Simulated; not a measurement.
Input:

CdGeAs2:
```
CdGeAs2
1.0
   -3.02380     3.02380     5.74378
    3.02380    -3.02380     5.74378
    3.02380     3.02380    -5.74378
Cd Ge As
2 2 4
Cartesian
  3.02380   0.00000   2.87189
  0.00000   0.00000   5.74378
  0.00000   0.00000   0.00000
  0.00000   3.02380   2.87189
  1.35019   4.53569   1.43594
  1.51190   1.67361   4.30783
  1.67361  -1.51190   7.17972
  1.51190   1.35019  -1.43594
```

This is the PBE-relaxed structure.

Q: All from plane-wave PAW PBE, unless another level is named. Predict the electronic character.

A: no gap, with almost no states at the Fermi level (zero-gap or semimetallic).

Q: And the formation energy from the elements (no fitted shifts)?

A: -97 meV/atom.

Space group I-42d (chalcopyrite). Symmetry was held in the PBE relaxation. The measured gap is 0.57 eV (direct; temperature not stated; as given in Sergey N. Rashkeev, Sukit Limpijumnong, Walter R. L. Lambrecht, Physical review. B, Condensed matter (1999), arXiv:cond-mat/9809378), which this level misses. The references are the lowest solids computed at this level, not always the standard phases. Spin–orbit coupling is left out wherever it is not named.

Potentials: the later of the program's two PAW sets.
